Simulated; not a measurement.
SnSe: computed property card

SnSe:
```xyz
8
Lattice="11.6755 0.0000 0.0000 0.0000 4.1234 0.0000 0.0000 0.0000 4.6489" Properties=species:S:1:pos:R:3 pbc="T T T"
Se     9.9570     1.0309     2.2569
Se     7.5563     3.0926     4.5814
Se     4.1192     1.0309     0.0675
Se     1.7185     3.0926     2.3920
Sn     1.4123     1.0309     0.5705
Sn     4.4254     3.0926     2.8949
Sn     7.2501     1.0309     1.7540
Sn    10.2632     3.0926     4.0785
```

Space group Pnma (No. 62); conventional cell a = 11.6755 Å, b = 4.1234 Å, c = 4.6489 Å, α = β = γ = 90.00°.

Method: DFT-r²SCAN+D4 with PAW potentials. Structure relaxed to zero pressure with the same functional. Other levels are named where they apply.

Cell and energy:

| Quantity | Result |
|---|---|
| Volume per atom | 27.98 Å³ |
| Density | 5.87 g/cm³ |
| Formation energy from the elements (no fitted shifts) | -0.48 eV/atom |

Electronic structure:

| Property | Value |
|---|---|
| Band gap | 0.98 eV (indirect) |
| Valence-band maximum | on the Γ–Z line, 65 % of the way from Γ (k = 0.000, 0.000, 0.326 in fractions of the reciprocal vectors) |
| Conduction-band minimum | on the Y–Γ line, 32 % of the way from Y (k = 0.000, 0.341, 0.000 in fractions of the reciprocal vectors) (2 equivalent valleys) |
| Smallest direct gap on the standard path | 1.32 eV |
| Electron effective mass | 0.19, 0.19, 0.73 mₑ (principal values) |
| Electron effective mass with spin–orbit coupling | 0.19, 0.19, 0.68 mₑ (principal values) |
| Hole effective mass | 0.18, 0.59, 0.72 mₑ (principal values) |
| Hole effective mass with spin–orbit coupling | 0.18, 0.50, 0.71 mₑ (principal values) |
| HSE06 gap on the r²SCAN+D4 cell | 1.13 eV |
| Gap with spin–orbit coupling | 0.95 eV |

Mechanics:

| Property | Result |
|---|---|
| Elastic constants (relaxed ions, GPa) | C11 = 41.0, C22 = 70.0, C33 = 28.8, C12 = 7.9, C13 = 11.1, C23 = 27.6, C44 = 31.1, C55 = 17.2, C66 = 15.0 |
| Mechanical stability | stable (all eigenvalues of C positive) |
| Hill bulk and shear moduli | 24.0 and 16.6 GPa |
| Young's modulus | 40.4 GPa |
| Poisson's ratio | 0.22 |
| Debye temperature from the elastic constants | 182 K |

Phonons:

| Quantity | Value |
|---|---|
| Highest zone-centre frequency (without LO–TO term) | 5.84 THz |
| Zone-centre stability | no imaginary mode at Γ |

Charges:

| Quantity | Value |
|---|---|
| Bader charges | Se -0.88, Sn +0.88 e |

Measured values beside these (the calculation is for a static lattice, so differences also hold thermal and zero-point effects unless the basis says static lattice):

```tsv
quantity	measured	r²SCAN+D4	basis and source
gap (eV)	0.91	0.98 (0.95 with spin–orbit coupling); HSE06 1.13	compiled measured gap; kind and temperature not stated; temperature not stated; as given in Manish Kothakonda, Aaron D. Kaplan, Eric B. Isaacs et al., ACS Materials Au (2022), arXiv:2208.02841
```

The cell was relaxed with r²SCAN+D4 under the symmetry of its start. The references are the lowest solids computed at this level, not always the standard phases. Scalar-relativistic: spin–orbit coupling is off unless named, which matters more the heavier the elements.

Potentials: the later of the program's two PAW sets.
